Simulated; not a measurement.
According to DFT-PBE with PAW potentials, GaS in the hexagonal phase (P6_3/mmc; Ga on 4f, S on 4f) relaxes to a = 3.630 Å, c = 17.777 Å. Ga has 3 nearest neighbours from 2.36 Å (trigonal pyramidal); S has 3 nearest neighbours from 2.36 Å (trigonal pyramidal). Its formation energy from the elements is -661 meV/atom, with no fitted shifts.

The Kohn–Sham gap is 2.02 eV (indirect). The valence maximum lies on the K–Γ line, 81 % of the way from K and the conduction minimum at Γ.

Measured, for comparison: gap (eV) 2.50 [compiled measured gap; temperature not stated; as given in Manish Kothakonda, Aaron D. Kaplan, Eric B. Isaacs et al., ACS Materials Au (2022), arXiv:2208.02841] against 2.02 (no spin–orbit coupling). The calculation is for a static lattice.

The PBE relaxation kept the symmetry of its start. The volume lies over 15 % above that of the usual cell of this phase: another minimum, or an error of the functional. A crystal of weakly bound layers computed without a dispersion correction: the cell and the soft elastic constants depend strongly on that. The references are the lowest solids computed at this level, not always the standard phases. Scalar-relativistic: spin–orbit coupling is off unless named, which matters more the heavier the elements.

Potentials: the later of the program's two PAW sets.
